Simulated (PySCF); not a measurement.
# C3H6: electronic structure in real space, part 2 of 3

For C3H6, the scripts below compute its lowest excited states, see where an electron leaves and enters and pull one bond apart with RHF, UHF and CASSCF.

PySCF 2.14.0; Gaussian basis, gas phase. Earlier steps stand in the parts before.

### Step 4. Removing and adding an electron (B3LYP/aug-cc-pvdz)

input.py

```python
import numpy as np
from pyscf import gto, scf, dft
from pyscf.scf import atom_ks, atom_hf
from scipy.linalg import block_diag

def solve(mol, dm0=None, hcore=None):
    mf = (dft.UKS if mol.spin else dft.RKS)(mol, xc='b3lyp')
    mf.grids.level = 3
    mf = mf.density_fit(auxbasis='def2-universal-jkfit')
    mf.conv_tol, mf.max_cycle = 1e-8, 80
    if hcore is not None:
        mf.get_hcore = lambda *args: hcore
    mf.kernel(dm0)
    if not mf.converged:
        mf = mf.newton().run(mf.mo_coeff, mf.mo_occ, max_cycle=30)
    assert mf.converged, 'SCF not converged'
    return mf

mol = gto.M(atom='''
C     -0.64450    -0.57546     0.00002
C     -0.17606     0.84587    -0.00006
C      0.82062    -0.27046     0.00007
H     -1.08586    -0.96905    -0.90305
H     -1.08590    -0.96916     0.90284
H     -0.29628     1.42499    -0.90289
H     -0.29691     1.42475     0.90301
H      1.38238    -0.45537     0.90293
H      1.38223    -0.45583    -0.90297
''', basis='aug-cc-pvdz', charge=0, spin=0, verbose=4)
mf = solve(mol)
out = dict(e0=mf.e_tot, dm0=mf.make_rdm1(), c=mf.mo_coeff, occ=mf.mo_occ, eps=mf.mo_energy)
for name, dq, spin in [('cation', 1, 1), ('anion', -1, 1)]:
    ion = mol.copy().set(charge=mol.charge + dq, spin=spin).build()
    mi = solve(ion)
    if spin and dq > 0 and mol.nao < 130:
        c, _, stable, _ = mi.stability(return_status=True)
        if not stable:
            mi = solve(ion, mi.make_rdm1(c, mi.mo_occ))
    print(name, 'vertical energy change / eV', (mi.e_tot - mf.e_tot) * 27.211386)
    out.update({'e_' + name: mi.e_tot, 'dm_' + name: mi.make_rdm1(), 's2_' + name: mi.spin_square()[0], 'eps_' + name: mi.mo_energy, 'occ_' + name: mi.mo_occ})
# spherically averaged free atoms, for the promolecule
atm = atom_ks.get_atm_nrks(mol, xc='b3lyp')
pro = block_diag(*[(atm[a[0]][2] * atm[a[0]][3]) @ atm[a[0]][2].T for a in mol._atom])
np.savez('result.npz', pro=pro, **out)
```

Run with:

```console
> OMP_NUM_THREADS=1 python input.py
```

Standard output:

```text
[ENV] PYSCF_TMPDIR <dir>
[ENV] PYSCF_MAX_MEMORY 1375
[INPUT] verbose = 4
[INPUT] num. atoms = 9
[INPUT] num. electrons = 24
[INPUT] charge = 0
[INPUT] spin (= nelec alpha-beta = 2S) = 0
[INPUT] symmetry False subgroup None
[INPUT] Mole.unit = angstrom
[INPUT] Symbol           X                Y                Z      unit          X                Y                Z       unit  Magmom
[INPUT]  1 C     -0.644500000000  -0.575460000000   0.000020000000 AA   -1.217928487282  -1.087461795642   0.000037794522 Bohr   0.0
[INPUT]  2 C     -0.176060000000   0.845870000000  -0.000060000000 AA   -0.332705181491   1.598462636986  -0.000113383567 Bohr   0.0
[INPUT]  3 C      0.820620000000  -0.270460000000   0.000070000000 AA    1.550747052341  -0.511095327650   0.000132280829 Bohr   0.0
[INPUT]  4 H     -1.085860000000  -0.969050000000  -0.903050000000 AA   -2.051978009620  -1.831239101010  -1.706517176788 Bohr   0.0
[INPUT]  5 H     -1.085900000000  -0.969160000000   0.902840000000 AA   -2.052053598665  -1.831446970883   1.706120334302 Bohr   0.0
[INPUT]  6 H     -0.296280000000   1.424990000000  -0.902890000000 AA   -0.559888056186   2.692840830244  -1.706214820609 Bohr   0.0
[INPUT]  7 H     -0.296910000000   1.424750000000   0.903010000000 AA   -0.561078583645   2.692387295974   1.706441587743 Bohr   0.0
[INPUT]  8 H      1.382380000000  -0.455370000000   0.902930000000 AA    2.612319600076  -0.860524585343   1.706290409654 Bohr   0.0
[INPUT]  9 H      1.382230000000  -0.455830000000  -0.902970000000 AA    2.612036141158  -0.861393859360  -1.706365998699 Bohr   0.0

nuclear repulsion = 76.1472446096931
number of shells = 54
number of NR pGTOs = 171
number of NR cGTOs = 123
basis = aug-cc-pvdz
ecp = {}

******** <class 'pyscf.df.df_jk.DFRKS'> ********
method = DFRKS
initial guess = minao
damping factor = 0
level_shift factor = 0
DIIS = <class 'pyscf.scf.diis.CDIIS'>
diis_start_cycle = 1
diis_space = 8
diis_damp = 0
SCF conv_tol = 1e-08
SCF conv_tol_grad = None
SCF max_cycles = 80
direct_scf = False
XC library pyscf.dft.libxc version 7.0.0
    S. Lehtola, C. Steigemann, M. J.T. Oliveira, and M. A.L. Marques.,  SoftwareX 7, 1–5 (2018)
XC functionals = b3lyp
    P. J. Stephens, F. J. Devlin, C. F. Chabalowski, and M. J. Frisch.,  J. Phys. Chem. 98, 11623 (1994)
radial grids:
    Treutler-Ahlrichs [JCP 102, 346 (1995); DOI:10.1063/1.469408] (M4) radial grids

becke partition: Becke, JCP 88, 2547 (1988); DOI:10.1063/1.454033
pruning grids: <function nwchem_prune at 0xeb34f9a13060>
grids dens level: 3
symmetrized grids: False
atomic radii adjust function: <function treutler_atomic_radii_adjust at 0xeb34f9a12fc0>
small_rho_cutoff = 0
Set gradient conv threshold to 0.0001
Initial guess from minao.
tot grids = 101208
******** <class 'pyscf.df.df.DF'> ********
auxbasis = def2-universal-jkfit
init E= -118.176109147102
[... the frontier-level lines of each cycle are left out ...]
cycle= 1 E= -117.874669954651  delta_E= 0.301  |g|= 0.334  |ddm|=  6.2
cycle= 2 E= -117.856755485811  delta_E= 0.0179  |g|= 0.43  |ddm|= 1.43
cycle= 3 E= -117.906880542994  delta_E= -0.0501  |g|= 0.0204  |ddm|= 0.68
cycle= 4 E= -117.906974194503  delta_E= -9.37e-05  |g|= 0.00285  |ddm|= 0.0443
cycle= 5 E= -117.906976326642  delta_E= -2.13e-06  |g|= 7.64e-05  |ddm|= 0.00657
cycle= 6 E= -117.906976328419  delta_E= -1.78e-09  |g|= 8.39e-06  |ddm|= 0.000546
Extra cycle  E= -117.906976328417  delta_E= 1.68e-12  |g|= 9.01e-06  |ddm|= 3.61e-05
converged SCF energy = -117.906976328417

******** <class 'pyscf.df.df_jk.DFUKS'> ********
method = DFUKS
initial guess = minao
damping factor = 0
level_shift factor = 0
DIIS = <class 'pyscf.scf.diis.CDIIS'>
diis_start_cycle = 1
diis_space = 8
diis_damp = 0
SCF conv_tol = 1e-08
SCF conv_tol_grad = None
SCF max_cycles = 80
direct_scf = False
number electrons alpha = 12  beta = 11
XC library pyscf.dft.libxc version 7.0.0
    S. Lehtola, C. Steigemann, M. J.T. Oliveira, and M. A.L. Marques.,  SoftwareX 7, 1–5 (2018)
XC functionals = b3lyp
    P. J. Stephens, F. J. Devlin, C. F. Chabalowski, and M. J. Frisch.,  J. Phys. Chem. 98, 11623 (1994)
radial grids:
    Treutler-Ahlrichs [JCP 102, 346 (1995); DOI:10.1063/1.469408] (M4) radial grids

becke partition: Becke, JCP 88, 2547 (1988); DOI:10.1063/1.454033
pruning grids: <function nwchem_prune at 0xeb34f9a13060>
grids dens level: 3
symmetrized grids: False
atomic radii adjust function: <function treutler_atomic_radii_adjust at 0xeb34f9a12fc0>
small_rho_cutoff = 0
Set gradient conv threshold to 0.0001
tot grids = 101208
******** <class 'pyscf.df.df.DF'> ********
auxbasis = def2-universal-jkfit
init E= -118.176109147102



cycle= 1 E= -117.496057458967  delta_E= 0.68  |g|= 0.141  |ddm|= 4.31
cycle= 2 E= -117.494489701222  delta_E= 0.00157  |g|= 0.163  |ddm|= 0.689
cycle= 3 E= -117.508012029948  delta_E= -0.0135  |g|= 0.0241  |ddm|= 0.234
cycle= 4 E= -117.508272471645  delta_E= -0.00026  |g|= 0.0121  |ddm|= 0.0464
cycle= 5 E= -117.508350354906  delta_E= -7.79e-05  |g|= 0.003  |ddm|= 0.0193
cycle= 6 E= -117.508356638212  delta_E= -6.28e-06  |g|= 0.00097  |ddm|= 0.0058
cycle= 7 E= -117.508357970287  delta_E= -1.33e-06  |g|= 0.000762  |ddm|= 0.00338
cycle= 8 E= -117.508358677909  delta_E= -7.08e-07  |g|= 0.00037  |ddm|= 0.00204
cycle= 9 E= -117.50835925746  delta_E= -5.8e-07  |g|= 0.000381  |ddm|= 0.00216
cycle= 10 E= -117.508359879242  delta_E= -6.22e-07  |g|= 0.000375  |ddm|= 0.00233
...
cycle= 20 E= -117.508377222777  delta_E= -1.72e-10  |g|= 3.14e-06  |ddm|= 0.000207
Extra cycle  E= -117.508377222774  delta_E= 2.3e-12  |g|= 4.14e-06  |ddm|= 9.47e-06
converged SCF energy = -117.508377222774  <S^2> = 0.75481328  2S+1 = 2.0048075
uhf_internal: lowest eigs of H = [0.00281356 0.1233091  0.12426173]
<class 'pyscf.df.df_jk.DFUKS'> wavefunction is stable in the internal stability analysis
cation vertical energy change / eV 10.846434122898744

******** <class 'pyscf.df.df_jk.DFUKS'> ********
method = DFUKS
initial guess = minao
damping factor = 0
level_shift factor = 0
DIIS = <class 'pyscf.scf.diis.CDIIS'>
diis_start_cycle = 1
diis_space = 8
diis_damp = 0
SCF conv_tol = 1e-08
SCF conv_tol_grad = None
SCF max_cycles = 80
direct_scf = False
number electrons alpha = 13  beta = 12
XC library pyscf.dft.libxc version 7.0.0
    S. Lehtola, C. Steigemann, M. J.T. Oliveira, and M. A.L. Marques.,  SoftwareX 7, 1–5 (2018)
XC functionals = b3lyp
    P. J. Stephens, F. J. Devlin, C. F. Chabalowski, and M. J. Frisch.,  J. Phys. Chem. 98, 11623 (1994)
radial grids:
    Treutler-Ahlrichs [JCP 102, 346 (1995); DOI:10.1063/1.469408] (M4) radial grids

becke partition: Becke, JCP 88, 2547 (1988); DOI:10.1063/1.454033
pruning grids: <function nwchem_prune at 0xeb34f9a13060>
grids dens level: 3
symmetrized grids: False
atomic radii adjust function: <function treutler_atomic_radii_adjust at 0xeb34f9a12fc0>
small_rho_cutoff = 0
Set gradient conv threshold to 0.0001
tot grids = 101208
******** <class 'pyscf.df.df.DF'> ********
auxbasis = def2-universal-jkfit
init E= -118.176109147102


cycle= 1 E= -117.819646444562  delta_E= 0.356  |g|= 0.277  |ddm|= 5.94
cycle= 2 E= -117.792112238792  delta_E= 0.0275  |g|= 0.398  |ddm|= 10.3
cycle= 3 E= -117.881916459823  delta_E= -0.0898  |g|= 0.0188  |ddm|= 0.818
cycle= 4 E= -117.882356359853  delta_E= -0.00044  |g|= 0.00466  |ddm|= 1.62
cycle= 5 E= -117.882418545057  delta_E= -6.22e-05  |g|= 0.0012  |ddm|= 0.998
cycle= 6 E= -117.882423976856  delta_E= -5.43e-06  |g|= 0.000216  |ddm|= 0.421
cycle= 7 E= -117.882424182732  delta_E= -2.06e-07  |g|= 3.62e-05  |ddm|= 0.0903
cycle= 8 E= -117.882424194824  delta_E= -1.21e-08  |g|= 1.64e-05  |ddm|= 0.0117
cycle= 9 E= -117.882424196276  delta_E= -1.45e-09  |g|= 1.26e-05  |ddm|= 0.00291
Extra cycle  E= -117.882424196525  delta_E= -2.49e-10  |g|= 1.58e-05  |ddm|= 0.0014
converged SCF energy = -117.882424196525  <S^2> = 0.75003483  2S+1 = 2.0000348
anion vertical energy change / eV 0.6680975380328689
Spherically averaged atomic KS for {'C', 'H'}

******** <class 'pyscf.scf.atom_ks.AtomSphAverageRKS'> ********
method = AtomSphAverageRKS
initial guess = vsap
damping factor = 0
level_shift factor = 0
diis_start_cycle = 1
diis_space = 12
SCF conv_tol = 1e-09
SCF conv_tol_grad = None
SCF max_cycles = 50
direct_scf = True
direct_scf_tol = 1e-13
XC library pyscf.dft.libxc version 7.0.0
    S. Lehtola, C. Steigemann, M. J.T. Oliveira, and M. A.L. Marques.,  SoftwareX 7, 1–5 (2018)
XC functionals = b3lyp
    P. J. Stephens, F. J. Devlin, C. F. Chabalowski, and M. J. Frisch.,  J. Phys. Chem. 98, 11623 (1994)
radial grids:
    Treutler-Ahlrichs [JCP 102, 346 (1995); DOI:10.1063/1.469408] (M4) radial grids

becke partition: Becke, JCP 88, 2547 (1988); DOI:10.1063/1.454033
pruning grids: <function nwchem_prune at 0xeb34f9a13060>
grids dens level: 3
symmetrized grids: False
atomic radii adjust function: <function treutler_atomic_radii_adjust at 0xeb34f9a12fc0>
User specified grid scheme (100, 434)
small_rho_cutoff = 0
Set gradient conv threshold to 3.16228e-05
tot grids = 24752
init E= 38.4850433212107
cycle= 1 E= 38.4381330941517  delta_E= -0.0469  |g|=    0  |ddm|= 0.684
cycle= 2 E= 38.4251772695913  delta_E= -0.013  |g|=    0  |ddm|= 0.52
cycle= 3 E= 38.4011335725183  delta_E= -0.024  |g|=    0  |ddm|= 0.256
cycle= 4 E= 38.4009186967736  delta_E= -0.000215  |g|=    0  |ddm|= 0.0583
cycle= 5 E= 38.4006405881466  delta_E= -0.000278  |g|=    0  |ddm|= 0.0291
cycle= 6 E= 38.4006371861552  delta_E= -3.4e-06  |g|=    0  |ddm|= 0.00724
cycle= 7 E= 38.4006329147179  delta_E= -4.27e-06  |g|=    0  |ddm|= 0.00362
cycle= 8 E= 38.4006328614993  delta_E= -5.32e-08  |g|=    0  |ddm|= 0.000905
cycle= 9 E= 38.4006327949486  delta_E= -6.66e-08  |g|=    0  |ddm|= 0.000452
cycle= 10 E= 38.4006327941168  delta_E= -8.32e-10  |g|=    0  |ddm|= 0.000113
Extra cycle  E= 38.4006327936489  delta_E= -4.68e-10  |g|=    0  |ddm|= 8.48e-05
Atomic HF for atom  C  converged. SCF energy = 38.4006327936489

******** <class 'pyscf.scf.atom_ks.AtomSphAverageRKS'> ********
method = AtomSphAverageRKS
initial guess = vsap
damping factor = 0
level_shift factor = 0
diis_start_cycle = 1
diis_space = 12
SCF conv_tol = 1e-09
SCF conv_tol_grad = None
SCF max_cycles = 50
direct_scf = True
direct_scf_tol = 1e-13
XC library pyscf.dft.libxc version 7.0.0
    S. Lehtola, C. Steigemann, M. J.T. Oliveira, and M. A.L. Marques.,  SoftwareX 7, 1–5 (2018)
XC functionals = b3lyp
    P. J. Stephens, F. J. Devlin, C. F. Chabalowski, and M. J. Frisch.,  J. Phys. Chem. 98, 11623 (1994)
radial grids:
    Treutler-Ahlrichs [JCP 102, 346 (1995); DOI:10.1063/1.469408] (M4) radial grids

becke partition: Becke, JCP 88, 2547 (1988); DOI:10.1063/1.454033
pruning grids: <function nwchem_prune at 0xeb34f9a13060>
grids dens level: 3
symmetrized grids: False
atomic radii adjust function: <function treutler_atomic_radii_adjust at 0xeb34f9a12fc0>
User specified grid scheme (100, 434)
small_rho_cutoff = 0
Set gradient conv threshold to 3.16228e-05
tot grids = 26240
init E= 75.7208816794404
cycle= 1 E= 75.7005525096073  delta_E= -0.0203  |g|=    0  |ddm|= 0.316
cycle= 2 E= 75.6999979710364  delta_E= -0.000555  |g|=    0  |ddm|= 0.0506
cycle= 3 E= 75.6999841496192  delta_E= -1.38e-05  |g|=    0  |ddm|= 0.00795
cycle= 4 E= 75.6999838089092  delta_E= -3.41e-07  |g|=    0  |ddm|= 0.00124
cycle= 5 E= 75.6999838005025  delta_E= -8.41e-09  |g|=    0  |ddm|= 0.000196
cycle= 6 E= 75.6999838002951  delta_E= -2.07e-10  |g|=    0  |ddm|= 3.07e-05
Extra cycle  E= 75.69998380029  delta_E= -5.13e-12  |g|=    0  |ddm|= 4.83e-06
Atomic HF for atom  H  converged. SCF energy = 75.69998380029
```

Wall time 3.6 min (1 thread of Arm Neoverse V2, shared host); peak memory 0.59 GiB.

[end of part 2 of 3]
